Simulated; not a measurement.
**SiNH (singlet): one geometry, many settings at distance Si1–N2 = 3.327 Å**

What do other methods and options give for SiNH (singlet) at this geometry, and how long do they take?

Program: an electronic-structure code, Gaussian basis. Level of theory: the settings change from run to run. These are calculated values, not measurements.

19 further runs of the same task are left out: 18 that didn't finish, 1 set aside as unsound or not needed.

**1. The system**

The geometry derives from a PBE0/def2-TZVP stationary point (not a proven minimum). One bond is set to the value named and the two fragments are kept rigid.

3 atoms, charge 0, spin multiplicity 1.

Atoms are counted from 1 here; the program's logs count them from 0.

Bond lengths: N2–H3 1.000 Å.

**2. HF/6-31G***

Contents of in.yaml:

```yaml
crystal:
  periodic: [false, false, false]
  atoms:
    - {symbol: Si, position_ang: [0.000000, 0.000000, 2.551205]}
    - {symbol: N, position_ang: [0.000000, 0.000000, -0.775795]}
    - {symbol: H, position_ang: [0.000000, 0.000000, -1.775411]}
basis:
  gaussian: {orbitals: "6-31G*"}
magnetization: {spin_polarized: false}
hamiltonian: {xc: hf}
accuracy: high
output: {orbitals: {seedname: orbitals}}
```

Launch:

```console
dft run in.yaml --threads 1 --pin off --events-out ev --progress --plain --max-ram 2393MiB
```

Output:

```text
Functional definition: HF
  name "HF"
  cite "Fock, Z. Phys. 61, 126 (1930) doi:10.1007/BF01340294"
  parent pbe
  exchange = exact_x
  correlation = 0
592 factors; integrals over basis functions are off by at most 3.8e-9 eV
mean field evaluation 1: about -9325.9541 eV, gradient 6.3e1 eV
mean field evaluation 2: about -9325.9547 eV, gradient 6.3e1 eV
mean field evaluation 4: about -9330.2386 eV, gradient 4.6e1 eV
mean field evaluation 8: about -9330.2385 eV, gradient 4.6e1 eV
mean field evaluation 16: about -9350.5602 eV, gradient 2.5e-2 eV
mean field evaluation 32: about -9350.4697 eV, gradient 1.4e-1 eV
mean field evaluation 64: about -9350.4239 eV, gradient 2.0e0 eV
mean field evaluation 96: about -9350.5015 eV, gradient 2.4e0 eV
mean field evaluation 128: about -9313.0447 eV, gradient 7.9e1 eV
mean field -9350.55933083 eV, -343.6267173712 hartree, gradient 1.5e-8 eV, S^2 0.000000; 6 other end points of the search recorded, 0 dependent functions left out
reference -9350.55933083 eV, -343.6267173712 hartree; 11, 11 occupied and 25, 25 virtual orbitals, 592 factors
Total energy: -9350.55933083 eV, -343.6267173712 hartree
```

Wall time 1.5 s (1 thread of AMD EPYC, shared host).

**3. CISD/6-31G**

Contents of in.yaml:

```yaml
crystal:
  periodic: [false, false, false]
  atoms:
    - {symbol: Si, position_ang: [0.000000, 0.000000, 2.551205]}
    - {symbol: N, position_ang: [0.000000, 0.000000, -0.775795]}
    - {symbol: H, position_ang: [0.000000, 0.000000, -1.775411]}
basis:
  gaussian: {orbitals: 6-31G}
correlation: {active_space: {ras: {orbitals: [5, 0, 13], electrons: 10, max_holes: 2, max_particles: 2}, fixed_orbitals: true}}
scf: {lower_state_search: off}
```

Same command.

Output:

```text
Functional definition: HF
  name "HF"
  cite "Fock, Z. Phys. 61, 126 (1930) doi:10.1007/BF01340294"
  parent pbe
  exchange = exact_x
  correlation = 0
these checks for a lower state are left out or cut short: stability, starts, cluster_reference, orbital_swaps, neighbouring_geometries, increment
304 factors; integrals over basis functions are off by at most 3.9e-4 eV
mean field evaluation 1: about -9325.7282 eV, gradient 6.2e1 eV
mean field evaluation 2: about -9325.7285 eV, gradient 6.2e1 eV
mean field evaluation 4: about -9328.8734 eV, gradient 5.0e1 eV
mean field evaluation 8: about -9328.8734 eV, gradient 5.0e1 eV
mean field evaluation 16: about -9350.1633 eV, gradient 7.7e-1 eV
mean field -9350.16739720 eV, -343.6123140759 hartree, gradient 1.9e-6 eV, S^2 0.000000; 0 other end points of the search recorded, 0 dependent functions left out
reference -9350.16739720 eV, -343.6123140759 hartree; 11, 11 occupied and 13, 13 virtual orbitals, 304 factors
state -9354.48228810 eV, -343.7708833920 hartree
Total energy: -9354.48228810 eV, -343.7708833920 hartree
Checks for a lower state left out: stability, starts, cluster_reference, orbital_swaps, neighbouring_geometries, increment
```

Wall time 1.1 s (1 thread of AMD EPYC, shared host).

From the report: 1,764 determinants.

**4. CCSD on RHF/def2-SVPD**

Contents of in.yaml:

```yaml
crystal:
  periodic: [false, false, false]
  atoms:
    - {symbol: Si, position_ang: [0.000000, 0.000000, 2.551205]}
    - {symbol: N, position_ang: [0.000000, 0.000000, -0.775795]}
    - {symbol: H, position_ang: [0.000000, 0.000000, -1.775411]}
basis:
  gaussian: {orbitals: def2-SVPD}
magnetization: {spin_polarized: false}
correlation: {method: ccsd, electrons: all}
scf: {lower_state_search: light}
```

Launched as before.

Output, cut to the lines that bear on the results:

```text
Functional definition: HF
  name "HF"
  cite "Fock, Z. Phys. 61, 126 (1930) doi:10.1007/BF01340294"
  parent pbe
[...]
505 factors; integrals over basis functions are off by at most 1.3e-3 eV
[...]
mean field -9347.31212527 eV, -343.5073847679 hartree, gradient 4.0e-6 eV, S^2 0.000000; 17 other end points of the search recorded, 0 dependent functions left out; unrestricted orbitals would lower it
[...]
determinant -9347.31212527 eV, -343.5073847679 hartree, with singles and doubles -9354.23506981 eV, -343.7617982871 hartree
determinant -9347.19762300 eV, -343.5031768873 hartree, with singles and doubles -9354.12879717 eV, -343.7578928398 hartree
determinant -9346.74875908 eV, -343.4866814422 hartree, with singles and doubles -9353.82512870 eV, -343.7467332295 hartree
determinant -9343.15192168 eV, -343.3545001058 hartree, with singles and doubles -9354.32963280 eV, -343.7652734129 hartree
[...]
determinant -9347.31212527 eV, -343.5073847679 hartree, with singles and doubles -9354.34170873 eV, -343.7657171952 hartree
determinant -9347.19762300 eV, -343.5031768873 hartree, with singles and doubles -9354.20538112 eV, -343.7607072480 hartree
determinant -9346.74875908 eV, -343.4866814422 hartree, with singles and doubles -9353.93057469 eV, -343.7506082980 hartree
determinant -9343.15192168 eV, -343.3545001058 hartree, with singles and doubles -9356.01143121 eV, -343.8270783648 hartree
unrestricted determinant -9351.92768269 eV, -343.6770033748 hartree, S^2 2.0279
reference -9343.15192168 eV, -343.3545001058 hartree; 11, 11 occupied and 41, 41 virtual orbitals, 505 factors
second order -16.55531269 eV of doubles, -0.00000000 eV of singles
cycle   1  -9.91412567 eV  change   -4.0e-1 eV  update   1.8e-1
[...]
cycle  21  -12.85949175 eV  change   -1.5e-5 eV  update   7.6e-6
WARN: the results are in doubt because among natural orbitals full CI differs from the method by +0.532 eV
Total energy: -9356.01141342 eV, -343.8270777109 hartree
In doubt: among natural orbitals full CI differs from the method by +0.532 eV
```

Wall time 35 s (1 thread of AMD EPYC, shared host).

From the report: correlation -12.8595 eV; T1 0.056; largest double amplitude 0.63. Mind the lines of doubt at the end of the log.

**5. MP2 on RHF/def2-TZVP**

in.yaml: that of step 4 with these lines changed.

```diff
@@ -7,5 +7,4 @@
 basis:
-  gaussian: {orbitals: def2-SVPD}
+  gaussian: {orbitals: def2-TZVP}
 magnetization: {spin_polarized: false}
-correlation: {method: ccsd, electrons: all}
-scf: {lower_state_search: light}
+correlation: {method: mp2, electrons: valence}
```

The command is unchanged.

Output, cut to the lines that bear on the results:

```text
Functional definition: HF
  name "HF"
  cite "Fock, Z. Phys. 61, 126 (1930) doi:10.1007/BF01340294"
  parent pbe
[...]
459 factors; integrals over basis functions are off by at most 1.8e-3 eV
[...]
mean field -9351.79315337 eV, -343.6720595134 hartree, gradient 4.3e-6 eV, S^2 0.000000; 16 other end points of the search recorded, 0 dependent functions left out; unrestricted orbitals would lower it
[...]
unrestricted determinant -9355.17545416 eV, -343.7963567745 hartree, S^2 2.0496
6 core orbitals not correlated: weight in the atoms' cores, before any rotation towards them, 1.000 or more for the frozen orbitals, at most 0.000 for the correlated occupied ones
reference -9351.79315337 eV, -343.6720595134 hartree; 5, 5 occupied and 63, 63 virtual orbitals, 459 factors
second order -6.09930177 eV of doubles, -0.00000000 eV of singles
Total energy: -9357.89245514 eV, -343.8962047192 hartree
```

It took 8.5 s on 1 thread of AMD EPYC, shared host.

**6. MRCISD+Q(relaxed)(2,7)/6-31G**

in.yaml: that of step 5 with these lines changed.

```diff
@@ -7,4 +7,3 @@
 basis:
-  gaussian: {orbitals: def2-TZVP}
-magnetization: {spin_polarized: false}
-correlation: {method: mp2, electrons: valence}
+  gaussian: {orbitals: 6-31G, point_charges: [{charge: -1.00, position_ang: [3.493, -0.031, 0.809]}]}
+correlation: {method: fic_mrcisd_q_relaxed, electrons: outside_noble_gas, active_space: {window: {electrons: 2, orbitals: 7}}}
```

Same command.

Output, cut to the lines that bear on the results:

```text
Functional definition: HF
  name "HF"
  cite "Fock, Z. Phys. 61, 126 (1930) doi:10.1007/BF01340294"
  parent pbe
[...]
304 factors; integrals over basis functions are off by at most 3.9e-4 eV
[...]
mean field -9350.34483854 eV, -343.6188349251 hartree, gradient 4.9e-7 eV, S^2 0.000000; 17 other end points of the search recorded, 0 dependent functions left out; unrestricted orbitals would lower it
reference -9350.34483854 eV, -343.6188349251 hartree; 11, 11 occupied and 13, 13 virtual orbitals, 304 factors
state -9351.42026542 eV, -343.6583561340 hartree
contracted CI cycle   1: correlation -0.00000000 eV, -0.0000000000 hartree, residual 1.20e1 eV
contracted CI cycle   2: correlation -2.37776110 eV, -0.0873811089 hartree, residual 2.99e0 eV
contracted CI cycle   3: correlation -2.54426211 eV, -0.0934999079 hartree, residual 9.02e-1 eV
contracted CI cycle   4: correlation -2.56268888 eV, -0.0941770794 hartree, residual 3.67e-1 eV
[...]
contracted CI cycle  25: correlation -2.92780418 eV, -0.1075948189 hartree, residual 4.33e-3 eV
contracted CI cycle  26: correlation -2.92780682 eV, -0.1075949159 hartree, residual 1.07e-2 eV
contracted CI cycle  27: correlation -2.92779387 eV, -0.1075944400 hartree, residual 2.04e-2 eV
contracted CI cycle  28: correlation -2.92780046 eV, -0.1075946822 hartree, residual 5.51e-3 eV
contracted CI cycle  29: correlation -2.92780142 eV, -0.1075947178 hartree, residual 2.88e-3 eV
contracted CI cycle  30: correlation -2.92780170 eV, -0.1075947281 hartree, residual 1.63e-3 eV
contracted CI cycle  31: correlation -2.92780179 eV, -0.1075947313 hartree, residual 8.56e-4 eV
state -9350.83920863 eV, -343.6370026907 hartree; corrected -9354.04319965 eV, -343.7547471891 hartree
state -9351.42026542 eV, -343.6583561340 hartree; corrected -9354.19381482 eV, -343.7602821945 hartree
[...]
WARN: 3 active orbitals are nearly empty or full. The corrections depend on them more than the energy does, and are more stable in an active space without them
Total energy: -9354.19381482 eV, -343.7602821945 hartree
```

It took 25 s on 1 thread of AMD EPYC, shared host.

From the report: 49 determinants; active occupations 1.05, 0.94, 0.00, 0.00, 0.00, 0.00, 0.00. The report marks this result as in doubt.

**7. BCCD on RHF/cc-pVTZ**

Contents of in.yaml:

```yaml
crystal:
  periodic: [false, false, false]
  atoms:
    - {symbol: Si, position_ang: [0.000000, 0.000000, 2.551205]}
    - {symbol: N, position_ang: [0.000000, 0.000000, -0.775795]}
    - {symbol: H, position_ang: [0.000000, 0.000000, -1.775411]}
basis:
  gaussian: {orbitals: cc-pVTZ}
magnetization: {spin_polarized: false}
correlation: {method: bccd, electrons: valence, diis_vectors: 2}
accuracy: high
output: {forces: true}
```

Launched as before.

Output, cut to the lines that bear on the results:

```text
Functional definition: HF
  name "HF"
  cite "Fock, Z. Phys. 61, 126 (1930) doi:10.1007/BF01340294"
  parent pbe
[...]
1057 factors; integrals over basis functions are off by at most 3.8e-9 eV
[...]
mean field -9351.89089100 eV, -343.6756513051 hartree, gradient 3.3e-8 eV, S^2 0.000000; 15 other end points of the search recorded, 0 dependent functions left out; unrestricted orbitals would lower it
[...]
determinant -9351.89089100 eV, -343.6756513051 hartree, with singles and doubles -9359.70342410 eV, -343.9627566007 hartree
determinant -9351.77435593 eV, -343.6713687199 hartree, with singles and doubles -9359.63220057 eV, -343.9601391843 hartree
determinant -9351.31556585 eV, -343.6545084956 hartree, with singles and doubles -9359.33756656 eV, -343.9493115844 hartree
determinant -9347.59336477 eV, -343.5177201290 hartree, with singles and doubles -9359.53820133 eV, -343.9566847761 hartree
[...]
6 core orbitals not correlated: weight in the atoms' cores, before any rotation towards them, 1.000 or more for the frozen orbitals, at most 0.000 for the correlated occupied ones
reference -9347.59336477 eV, -343.5177201290 hartree; 5, 5 occupied and 67, 67 virtual orbitals, 1057 factors
second order -17.48448123 eV of doubles, -0.00000000 eV of singles
cycle   1  -10.61604689 eV  change   -5.7e-1 eV  update   1.7e-1
[...]
cycle  92  -13.34875460 eV  change  -3.0e-10 eV  update  4.8e-11
WARN: the results are in doubt because among natural orbitals full CI differs from the method by +0.552 eV
[...]
Total energy: -9360.94211937 eV, -344.0082778124 hartree
Atom 0 at     0.000000     0.000000     2.551205 Å, force    -0.000000    -0.000000    -0.155236 eV/Å
Atom 1 at     0.000000     0.000000    -0.775795 Å, force     0.000000     0.000000     1.679514 eV/Å
Atom 2 at     0.000000     0.000000    -1.775411 Å, force    -0.000000    -0.000000    -1.524278 eV/Å
Dipole moment:    -0.000000     0.000000    -0.466071 e Å
In doubt: among natural orbitals full CI differs from the method by +0.552 eV
```

Run time: 1.7 min. Hardware: 1 thread of AMD EPYC, shared host; peak memory 0.5 GiB.

From the report: correlation -13.3488 eV; largest double amplitude 0.60. The program marks this result as in doubt; its last lines say why.

**8. The runs in one table**

Where basis and cores are those of an earlier FCI/6-31G run (-9357.1980 eV), and the state is the same kind, the miss against it is given. † marks a result that the program doubts.

```csv
level,correlated,functions,energy (eV),from FCI (meV),time
HF/6-31G*,,36,-9350.5593,,1.5 s
CISD/6-31G,outside noble gas,24,-9354.4823,2715.8,1.1 s
CCSD on RHF/def2-SVPD †,all,52,-9356.0114,,35 s
MP2 on RHF/def2-TZVP,valence,74,-9357.8925,,8.5 s
"MRCISD+Q(relaxed)(2,7)/6-31G (beside a point charge) †",outside noble gas,24,-9354.1938,,25 s
BCCD on RHF/cc-pVTZ †,valence,78,-9360.9421,,1.7 min
```

**9. Results**

| quantity | value |
| --- | --- |
| runs | 6 |
| quickest | CISD/6-31G, 1.1 s |
| slowest | BCCD on RHF/cc-pVTZ †, 1.7 min |

In words: Total energies in different bases, with other cores or another treatment of relativity can't be set against each other. BCCD on RHF/cc-pVTZ † took 92 times as long as CISD/6-31G; the jobs differ in more than the method.
